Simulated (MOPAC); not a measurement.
Input file for MOPAC: AM1 on CH5N (SMILES CN), a point of a torsion scan.

```
AM1 1SCF PRECISE CHARGE=0 THREADS=1
CH5N

C     -0.57598974 1     0.05602481 1    -0.02655805 1
N      0.86999541 1    -0.15582089 1    -0.07595156 1
H     -1.11205716 1    -0.60039820 1    -0.71380208 1
H     -0.84756555 1     1.08562202 1    -0.26336461 1
H     -0.92631009 1    -0.16000918 1     0.98621436 1
H      1.35487318 1     0.68954629 1    -0.34889091 1
H      1.11188722 1    -0.87719257 1    -0.74330026 1
```

It printed:

```
*******************************************************************************
 **                                                                           **
 **                              MOPAC v23.2.5                                **
 **                                                                           **
 *******************************************************************************
 ** MOPAC's Digital Object Identifier: https://doi.org/10.5281/zenodo.6511958 **
 **                                                                           **
 ** Please cite the open-source release paper for use of this MOPAC version:  **
 ** J. E. Moussa and J. J. P. Stewart (2026)                                  **
 ** MOPAC: An open-source semiempirical molecular orbital program             **
 ** J. Open Source Softw., 11(119), 8025, https://doi.org/10.21105/joss.08025 **
 *******************************************************************************

                              AM1 CALCULATION RESULTS

 *******************************************************************************
 *  AM1        - The AM1 Hamiltonian to be used
 *
 *
 *
 *                 CHARGE ON SYSTEM = 0
 *
 *
 *
 *  PRECISE    - TIGHTER CRITERIA TO BE USED
 *  1SCF       - DO 1 SCF AND THEN STOP
 *  THREADS=1  - MULTI-THREADING NOT USED
 *  T=         - A TIME OF 172800.0 SECONDS REQUESTED
 *  DUMP=N     - RESTART FILE WRITTEN EVERY 7200.0 SECONDS REQUESTED
 *******************************************************************************
AM1 1SCF PRECISE CHARGE=0 THREADS=1
 CH5N

   ATOM   CHEMICAL          X               Y               Z
  NUMBER   SYMBOL      (ANGSTROMS)     (ANGSTROMS)     (ANGSTROMS)

     1       C         -0.57598974  *   0.05602481  *  -0.02655805  *
     2       N          0.86999541  *  -0.15582089  *  -0.07595156  *
     3       H         -1.11205716  *  -0.60039820  *  -0.71380208  *
     4       H         -0.84756555  *   1.08562202  *  -0.26336461  *
     5       H         -0.92631009  *  -0.16000918  *   0.98621436  *
     6       H          1.35487318  *   0.68954629  *  -0.34889091  *
     7       H          1.11188722  *  -0.87719257  *  -0.74330026  *



          CARTESIAN COORDINATES

    NO.       ATOM           X           Y           Z

     1         C         -0.5760      0.0560     -0.0266
     2         N          0.8700     -0.1558     -0.0760
     3         H         -1.1121     -0.6004     -0.7138
     4         H         -0.8476      1.0856     -0.2634
     5         H         -0.9263     -0.1600      0.9862
     6         H          1.3549      0.6895     -0.3489
     7         H          1.1119     -0.8772     -0.7433

  H: (AM1): M.J.S. DEWAR ET AL, J. AM. CHEM. SOC. 107 3902-3909 (1985)
  C: (AM1): M.J.S. DEWAR ET AL, J. AM. CHEM. SOC. 107 3902-3909 (1985)
  N: (AM1): M.J.S. DEWAR ET AL, J. AM. CHEM. SOC. 107 3902-3909 (1985)

           Empirical Formula: C H5 N  =     7 atoms



      MOLECULAR POINT GROUP   :   Cs


      RHF CALCULATION, NO. OF DOUBLY OCCUPIED LEVELS = 7


 -------------------------------------------------------------------------------
 AM1 1SCF PRECISE CHARGE=0 THREADS=1
 CH5N



     1SCF WAS SPECIFIED, SO BFGS WAS NOT USED
     SCF FIELD WAS ACHIEVED


                              AM1 CALCULATION
                                                       MOPAC v23.2.5 Linux




          FINAL HEAT OF FORMATION =         -4.43811 KCAL/MOL =     -18.56904 KJ/MOL


          COSMO AREA              =         71.21 SQUARE ANGSTROMS
          COSMO VOLUME            =         52.29 CUBIC ANGSTROMS

          IONIZATION POTENTIAL    =          9.788933 EV
          HOMO LUMO ENERGIES (EV) =         -9.789  3.708
          NO. OF FILLED LEVELS    =          7
          MOLECULAR WEIGHT        =         31.0572         POINT GROUP:  Cs

          MOLECULAR DIMENSIONS (Angstroms)

            Atom       Atom       Distance
            H     7    H     4     2.81468
            H     6    H     3     2.70406
            H     3    H     5     1.53386


          SCF CALCULATIONS        =          1





   ATOM   CHEMICAL          X               Y               Z
  NUMBER   SYMBOL      (ANGSTROMS)     (ANGSTROMS)     (ANGSTROMS)

     1       C         -0.57598974  *   0.05602481  *  -0.02655805  *
     2       N          0.86999541  *  -0.15582089  *  -0.07595156  *
     3       H         -1.11205716  *  -0.60039820  *  -0.71380208  *
     4       H         -0.84756555  *   1.08562202  *  -0.26336461  *
     5       H         -0.92631009  *  -0.16000918  *   0.98621436  *
     6       H          1.35487318  *   0.68954629  *  -0.34889091  *
     7       H          1.11188722  *  -0.87719257  *  -0.74330026  *

                             CARTESIAN COORDINATES

   1    C       -0.575989740     0.056024810    -0.026558050
   2    N        0.869995410    -0.155820890    -0.075951560
   3    H       -1.112057160    -0.600398200    -0.713802080
   4    H       -0.847565550     1.085622020    -0.263364610
   5    H       -0.926310090    -0.160009180     0.986214360
   6    H        1.354873180     0.689546290    -0.348890910
   7    H        1.111887220    -0.877192570    -0.743300260


           Empirical Formula: C H5 N  =     7 atoms



      MOLECULAR POINT GROUP   :   Cs


                  EIGENVALUES
 -35.06890 -25.72069 -16.87897 -15.49778 -14.02116 -12.71669  -9.78893   3.70825
   4.19854   4.45049   5.02418   6.09530   6.17678


              NET ATOMIC CHARGES AND DIPOLE CONTRIBUTIONS

  ATOM NO.   TYPE          CHARGE      No. of ELECS.   s-Pop       p-Pop
    1          C          -0.128142        4.1281     1.21885     2.90929
    2          N          -0.348812        5.3488     1.59768     3.75113
    3          H           0.057461        0.9425     0.94254
    4          H           0.058444        0.9416     0.94156
    5          H           0.082952        0.9170     0.91705
    6          H           0.139011        0.8610     0.86099
    7          H           0.139086        0.8609     0.86091
 DIPOLE           X         Y         Z       TOTAL
 POINT-CHG.    -0.370     0.176    -0.464     0.619
 HYBRID        -0.175     0.297    -1.073     1.127
 SUM           -0.544     0.474    -1.537     1.698


          ATOMIC ORBITAL ELECTRON POPULATIONS

     Atom    s        px        py        pz
    1  C   1.21885   0.88580   1.00015   1.02334
    2  N   1.59768   1.07326   1.11673   1.56114
    3  H   0.94254
    4  H   0.94156
    5  H   0.91705
    6  H   0.86099
    7  H   0.86091

 **********************
 *                    *
 * JOB ENDED NORMALLY *
 *                    *
 **********************




 == MOPAC DONE ==
```

The run finished.

Cost: about 0.020 core-seconds (a rough figure).
